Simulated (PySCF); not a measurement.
# CN⁺ (triplet) at other levels of theory

What do other methods print for CN⁺ (triplet)?

The runs use PySCF 2.14.0; each script names its method and basis.

3 further runs of the same task are left out: 3 that didn't finish.

## Step 1: Where the work starts

CN⁺ (triplet): 2 atoms, charge 1, spin multiplicity 3.

Bond lengths: C1–N2 1.319 Å.

## Step 2: The base run

Contents of input.py:

```python
from pyscf import gto, scf

mol = gto.M(
    atom='C 0 0 0; N 0 0 1.319',
    basis='jorge-dzp',
    charge=1,
    spin=2,
    verbose=4,
)
mf = scf.ROHF(mol)
mf.kernel()
mf.nuc_grad_method().kernel()
mf.dip_moment()
print('orbital energies (hartree):', mf.mo_energy[..., max(0, mol.nelec[1]-3):mol.nelec[0]+3].round(4))
```

Command:

```sh
> OMP_NUM_THREADS=1 python input.py
```

The log of the run:

```text
PySCF version 2.14.0

[INPUT] verbose = 4
[INPUT] num. atoms = 2
[INPUT] num. electrons = 12
[INPUT] charge = 1
[INPUT] spin (= nelec alpha-beta = 2S) = 2
[INPUT] symmetry False subgroup None
[INPUT] Mole.unit = angstrom
[INPUT] Symbol           X                Y                Z      unit          X                Y                Z       unit  Magmom
[INPUT]  1 C      0.000000000000   0.000000000000   0.000000000000 AA    0.000000000000   0.000000000000   0.000000000000 Bohr   0.0
[INPUT]  2 N      0.000000000000   0.000000000000   1.319000000000 AA    0.000000000000   0.000000000000   2.492548758301 Bohr   0.0

nuclear repulsion = 16.8502220308112
number of shells = 14
number of NR pGTOs = 58
number of NR cGTOs = 30
basis = jorge-dzp
ecp = {}

******** <class 'pyscf.scf.rohf.ROHF'> ********
method = ROHF
initial guess = minao
damping factor = 0
level_shift factor = 0
DIIS = <class 'pyscf.scf.diis.CDIIS'>
diis_start_cycle = 1
diis_space = 8
diis_damp = 0
SCF conv_tol = 1e-09
SCF conv_tol_grad = None
SCF max_cycles = 50
direct_scf = True
direct_scf_tol = 1e-13
num. doubly occ = 5  num. singly occ = 2
Set gradient conv threshold to 3.16228e-05
init E= -91.8788685699342
  HOMO = -0.257691706817436  LUMO = 0.0672479371723557  gap/eV = 8.84206
cycle= 1 E= -91.6088362963862  delta_E= 0.27  |g|=  0.5  |ddm|= 1.22
  HOMO = -0.772904738285842  LUMO = -0.354117734187188  gap/eV = 11.39577
cycle= 2 E= -91.7089290285835  delta_E= -0.1  |g|= 0.12  |ddm|= 0.635
  HOMO = -0.664240253207709  LUMO = -0.251247475324259  gap/eV = 11.23811
cycle= 3 E= -91.7142671226221  delta_E= -0.00534  |g|= 0.0846  |ddm|= 0.146
  HOMO = -0.653240185397195  LUMO = -0.249504066559094  gap/eV = 10.98622
cycle= 4 E= -91.7166723656259  delta_E= -0.00241  |g|= 0.0271  |ddm|= 0.0479
  HOMO = -0.651772244932786  LUMO = -0.246245742140065  gap/eV = 11.03494
cycle= 5 E= -91.7189995693389  delta_E= -0.00233  |g|= 0.0354  |ddm|= 0.0749
  HOMO = -0.649346515749283  LUMO = -0.245468517051457  gap/eV = 10.99008
cycle= 6 E= -91.7215142113259  delta_E= -0.00251  |g|= 0.0277  |ddm|= 0.0781
  HOMO = -0.64626499592643  LUMO = -0.242871588514205  gap/eV = 10.97689
cycle= 7 E= -91.7249233696241  delta_E= -0.00341  |g|= 0.0139  |ddm|= 0.151
  HOMO = -0.64761745398657  LUMO = -0.24373985833958  gap/eV = 10.99007
cycle= 8 E= -91.7224918124088  delta_E= 0.00243  |g|= 0.0252  |ddm|= 0.121
  HOMO = -0.646718958455363  LUMO = -0.242231064744221  gap/eV = 11.00668
cycle= 9 E= -91.7250050062522  delta_E= -0.00251  |g|= 0.0142  |ddm|= 0.108
  HOMO = -0.646201009565143  LUMO = -0.241734992560588  gap/eV = 11.00608
cycle= 10 E= -91.7254064982848  delta_E= -0.000401  |g|= 0.0104  |ddm|= 0.03
  HOMO = -0.645816539459435  LUMO = -0.24146051040286  gap/eV = 11.00309
cycle= 11 E= -91.7255165276057  delta_E= -0.00011  |g|= 0.00944  |ddm|= 0.0168
  HOMO = -0.646381977582195  LUMO = -0.240558964273152  gap/eV = 11.04301
cycle= 12 E= -91.725846106083  delta_E= -0.00033  |g|= 0.00225  |ddm|= 0.0728
  HOMO = -0.645134085208145  LUMO = -0.240689443716455  gap/eV = 11.00550
cycle= 13 E= -91.7258516386977  delta_E= -5.53e-06  |g|= 0.00179  |ddm|= 0.0186
  HOMO = -0.645061596313422  LUMO = -0.240506353248222  gap/eV = 11.00851
cycle= 14 E= -91.7258653391065  delta_E= -1.37e-05  |g|= 0.000265  |ddm|= 0.013
  HOMO = -0.645004940014058  LUMO = -0.240493786712051  gap/eV = 11.00731
cycle= 15 E= -91.7258655529792  delta_E= -2.14e-07  |g|= 5.19e-05  |ddm|= 0.00216
  HOMO = -0.644963364599203  LUMO = -0.240492010550696  gap/eV = 11.00623
cycle= 16 E= -91.7258655586369  delta_E= -5.66e-09  |g|= 3e-05  |ddm|= 0.00014
  HOMO = -0.644973069171385  LUMO = -0.240496136454809  gap/eV = 11.00638
cycle= 17 E= -91.725865560466  delta_E= -1.83e-09  |g|= 9.63e-06  |ddm|= 0.00022
  HOMO = -0.644975438626528  LUMO = -0.24049513145339  gap/eV = 11.00647
cycle= 18 E= -91.725865560755  delta_E= -2.89e-10  |g|= 8.57e-07  |ddm|= 5.57e-05
  HOMO = -0.64497606042676  LUMO = -0.240495212710158  gap/eV = 11.00648
Extra cycle  E= -91.7258655607561  delta_E= -1.07e-12  |g|= 9.67e-07  |ddm|= 2.21e-06
converged SCF energy = -91.7258655607561

******** <class 'pyscf.grad.rohf.Gradients'> for <class 'pyscf.scf.rohf.ROHF'> ********
unit = Eh/Bohr
--------------- ROHF gradients ---------------
         x                y                z
0 C     0.0000000000    -0.0000000000    -0.1816789954
1 N    -0.0000000000     0.0000000000     0.1816789954
----------------------------------------------

WARN: System has nonzero charge 1; the dipole moment is origin-dependent.
Location of origin: [0. 0. 0.]

Dipole moment(X, Y, Z, Debye):  0.00000, -0.00000,  0.74254
orbital energies (hartree): [-1.5839 -1.0231 -0.8621 -0.7046 -0.645  -0.2405 -0.2093  0.0435]
```

Wall time 1.1 s (1 thread of Arm Neoverse V1, shared host); peak memory 0.12 GiB.

It gives: E(SCF) = -91.725866 Eh, gradient on the second atom 0.1817 Eh/bohr.

The bond length is a typed value, not an optimised one. The dipole of an ion depends on the origin. The triplet is typed in the script; nothing here shows that it is the ground state.

## Step 3: Hf,lyp (ROKS)

Edit 1 changes functional: none (Hartree–Fock) → hf,lyp; SCF type: ROHF → ROKS; step after the SCF: gradient → analyze.

Contents of input.py:

```python
from pyscf import gto, dft

mol = gto.M(
    atom='C 0 0 0; N 0 0 1.319',
    basis='jorge-dzp',
    charge=1,
    spin=2,
    verbose=4,
)
mf = dft.ROKS(mol, xc='hf,lyp')
mf.kernel()
mf.analyze()
print('orbital energies (hartree):', mf.mo_energy[..., max(0, mol.nelec[1]-3):mol.nelec[0]+3].round(4))
```

Command:

```sh
> OMP_NUM_THREADS=1 python input.py
```

The log of the run:

```text
[... 20 set-up lines left out, the same as in an earlier log ...]
******** <class 'pyscf.dft.roks.ROKS'> ********
method = ROKS
[... 13 set-up lines left out, the same as in an earlier log ...]
XC library pyscf.dft.libxc version 7.0.0
    S. Lehtola, C. Steigemann, M. J.T. Oliveira, and M. A.L. Marques.,  SoftwareX 7, 1–5 (2018)
XC functionals = hf,lyp
    C. Lee, W. Yang, and R. G. Parr.,  Phys. Rev. B 37, 785 (1988)
    B. Miehlich, A. Savin, H. Stoll, and H. Preuss.,  Chem. Phys. Lett. 157, 200 (1989)
radial grids:
    Treutler-Ahlrichs [JCP 102, 346 (1995); DOI:10.1063/1.469408] (M4) radial grids
[... 1 set-up line left out, the same as in an earlier log ...]
becke partition: Becke, JCP 88, 2547 (1988); DOI:10.1063/1.454033
pruning grids: <function nwchem_prune>
grids dens level: 3
symmetrized grids: False
atomic radii adjust function: <function treutler_atomic_radii_adjust>
small_rho_cutoff = 0
[... 1 set-up line left out, the same as in an earlier log ...]
tot grids = 28024
init E= -92.3075168790305
  HOMO = -0.294493088995175  LUMO = 0.0328698184273858  gap/eV = 8.90800
cycle= 1 E= -91.9938059148221  delta_E= 0.314  |g|= 0.495  |ddm|= 1.22
  HOMO = -0.80503242750715  LUMO = -0.385414402071658  gap/eV = 11.41839
cycle= 2 E= -92.0900814168755  delta_E= -0.0963  |g|= 0.13  |ddm|= 0.635
  HOMO = -0.70508485550117  LUMO = -0.283675984529815  gap/eV = 11.46712
cycle= 3 E= -92.0947715029799  delta_E= -0.00469  |g|= 0.108  |ddm|= 0.167
  HOMO = -0.690562980819749  LUMO = -0.281485888445155  gap/eV = 11.13155
cycle= 4 E= -92.0982302680885  delta_E= -0.00346  |g|= 0.0251  |ddm|= 0.0582
  HOMO = -0.688878131327691  LUMO = -0.278461267535146  gap/eV = 11.16801
cycle= 5 E= -92.0997143783204  delta_E= -0.00148  |g|= 0.0294  |ddm|= 0.0608
  HOMO = -0.686206088906065  LUMO = -0.277889461302648  gap/eV = 11.11086
cycle= 6 E= -92.1015430906126  delta_E= -0.00183  |g|= 0.0193  |ddm|= 0.0785
  HOMO = -0.68332907940313  LUMO = -0.276008450806813  gap/eV = 11.08376
cycle= 7 E= -92.1032423213012  delta_E= -0.0017  |g|= 0.00963  |ddm|= 0.129
  HOMO = -0.685184842771221  LUMO = -0.276788770890602  gap/eV = 11.11302
cycle= 8 E= -92.1026910453833  delta_E= 0.000551  |g|= 0.0126  |ddm|= 0.0675
  HOMO = -0.684186461154376  LUMO = -0.275685592885739  gap/eV = 11.11587
cycle= 9 E= -92.1033848205674  delta_E= -0.000694  |g|= 0.00389  |ddm|= 0.0723
  HOMO = -0.684024379887344  LUMO = -0.275450680225524  gap/eV = 11.11786
cycle= 10 E= -92.1034375359095  delta_E= -5.27e-05  |g|= 0.00208  |ddm|= 0.0154
  HOMO = -0.683990782355078  LUMO = -0.275380180489736  gap/eV = 11.11886
cycle= 11 E= -92.1034493418639  delta_E= -1.18e-05  |g|= 0.00181  |ddm|= 0.00672
  HOMO = -0.684073465887774  LUMO = -0.275203138811946  gap/eV = 11.12593
cycle= 12 E= -92.1034634303223  delta_E= -1.41e-05  |g|= 0.000809  |ddm|= 0.0198
  HOMO = -0.683972565671507  LUMO = -0.275242677071034  gap/eV = 11.12211
cycle= 13 E= -92.1034653916393  delta_E= -1.96e-06  |g|= 9.81e-05  |ddm|= 0.00548
  HOMO = -0.683982531913742  LUMO = -0.275242822767171  gap/eV = 11.12237
cycle= 14 E= -92.1034654552751  delta_E= -6.36e-08  |g|= 4.22e-05  |ddm|= 0.00076
  HOMO = -0.683984295836193  LUMO = -0.275240122678553  gap/eV = 11.12250
cycle= 15 E= -92.1034654611187  delta_E= -5.84e-09  |g|= 3.18e-06  |ddm|= 0.000256
  HOMO = -0.683984512688944  LUMO = -0.275240200587879  gap/eV = 11.12250
cycle= 16 E= -92.10346546116  delta_E= -4.13e-11  |g|= 2.51e-07  |ddm|= 2.25e-05
  HOMO = -0.68398448911956  LUMO = -0.275240128763906  gap/eV = 11.12250
Extra cycle  E= -92.10346546116  delta_E= 4.26e-14  |g|= 2.25e-07  |ddm|= 3.29e-07
converged SCF energy = -92.10346546116
**** SCF Summaries ****
Total Energy =                         -92.103465461159956
Nuclear Repulsion Energy =              16.850222030811221
One-electron Energy =                 -152.441783441103524
Two-electron Energy =                   43.488095949132351
Two-electron Coulomb Energy =           55.093349763351362
DFT Exchange-Correlation Energy =      -11.605253814219012
HOMO-LUMO gap [eV] =                    11.122500573135682
**** MO energy ****
                Roothaan           | alpha              | beta
MO #1   energy= -16.1343392525141  | -16.1446409463104  | -16.1240375587163  occ= 2
MO #2   energy= -11.8830144445706  | -11.9011717600241  | -11.8648571291263  occ= 2
MO #3   energy= -1.62213636224991  | -1.6842206352622   | -1.56005208910009  occ= 2
MO #4   energy= -1.06162146307089  | -1.12123596841977  | -1.00200692866277  occ= 2
MO #5   energy= -0.896772365802992 | -0.913004993679749 | -0.880539737926184 occ= 2
MO #6   energy= -0.744430926609478 | -1.04496524326151  | -0.443896648026108 occ= 1
MO #7   energy= -0.68398448911956  | -0.956973103647536 | -0.410995876538096 occ= 1
MO #8   energy= -0.275240128763906 | -0.296480150435906 | -0.254000107091811 occ= 0
MO #9   energy= -0.250258182838216 | -0.32508210619687  | -0.175434262327207 occ= 0
MO #10  energy= 0.0167527731410608 | 0.0106496838055962 | 0.0228558625889946 occ= 0
MO #11  energy= 0.165235028105287  | 0.153508524082336  | 0.176961534067375  occ= 0
MO #12  energy= 0.167686095972894  | 0.165858969981768  | 0.169513221963976  occ= 0
MO #13  energy= 0.264539713126759  | 0.232075503926004  | 0.297003930084115  occ= 0
MO #14  energy= 0.329359292127805  | 0.319006178473014  | 0.339712406432144  occ= 0
MO #15  energy= 0.400716742254208  | 0.373508503981487  | 0.427924980780515  occ= 0
MO #16  energy= 0.443626820844353  | 0.417765234102419  | 0.469488409875629  occ= 0
MO #17  energy= 0.44669116003192   | 0.444416048765376  | 0.448966271298449  occ= 0
MO #18  energy= 1.05764679742166   | 1.03825866118924   | 1.07703493359711   occ= 0
MO #19  energy= 1.05969435172557   | 1.03843134484732   | 1.08095735860387   occ= 0
MO #20  energy= 1.07087656490394   | 1.06161223600514   | 1.08014089399456   occ= 0
MO #21  energy= 1.09008209862633   | 1.04883142894597   | 1.13133276850776   occ= 0
MO #22  energy= 1.10074885795285   | 1.07639376878105   | 1.12510394712462   occ= 0
MO #23  energy= 1.67951365351447   | 1.65519637353191   | 1.70383093343847   occ= 0
MO #24  energy= 1.8547699650315    | 1.82966811029533   | 1.87987181976757   occ= 0
MO #25  energy= 1.85653051646687   | 1.82991752516348   | 1.88314350777032   occ= 0
MO #26  energy= 2.26817499936603   | 2.2416808365293    | 2.2946691625673    occ= 0
MO #27  energy= 2.28706484987944   | 2.27523567250453   | 2.2988940272544    occ= 0
MO #28  energy= 2.5234263037808    | 2.50648852803492   | 2.54036407954506   occ= 0
MO #29  energy= 18.8218591359814   | 18.8080746734124   | 18.8356435985624   occ= 0
MO #30  energy= 26.0079564512228   | 26.0032345596633   | 26.0126783427825   occ= 0
 ** Mulliken pop on meta-lowdin orthogonal AOs  **
 ** Mulliken pop  **
pop of  0 C 1s            1.99999
pop of  0 C 2s            1.28124
pop of  0 C 3s            0.01017
pop of  0 C 4s            0.00062
pop of  0 C 2px           0.75842
pop of  0 C 2py           0.40968
pop of  0 C 2pz           0.76028
pop of  0 C 3px           0.00327
pop of  0 C 3py           0.00265
pop of  0 C 3pz           0.01857
pop of  0 C 3dxy          0.00001
pop of  0 C 3dyz          0.00371
pop of  0 C 3dz^2         0.00447
pop of  0 C 3dxz          0.00690
pop of  0 C 3dx2-y2       0.00002
pop of  1 N 1s            1.99999
pop of  1 N 2s            1.71143
pop of  1 N 3s            0.00790
pop of  1 N 4s            0.00037
pop of  1 N 2px           1.13052
pop of  1 N 2py           0.67573
pop of  1 N 2pz           1.19100
pop of  1 N 3px           0.00030
pop of  1 N 3py           0.00055
pop of  1 N 3pz           0.00624
pop of  1 N 3dxy          0.00000
pop of  1 N 3dyz          0.00317
pop of  1 N 3dz^2         0.00771
pop of  1 N 3dxz          0.00510
pop of  1 N 3dx2-y2       0.00000
 ** Mulliken atomic charges  **
charge of    0C =      0.74001
charge of    1N =      0.25999

WARN: System has nonzero charge 1; the dipole moment is origin-dependent.
Location of origin: [0. 0. 0.]

Dipole moment(X, Y, Z, Debye): -0.00000, -0.00000,  0.80882
orbital energies (hartree): [-1.6221 -1.0616 -0.8968 -0.7444 -0.684  -0.2752 -0.2503  0.0168]
```

Run time: 1.8 s. Hardware: 1 thread of Arm Neoverse V1, shared host; peak memory 0.16 GiB.

Outcome: E(SCF) = -92.103465 Eh.

(Continued in part 2 of 3.)
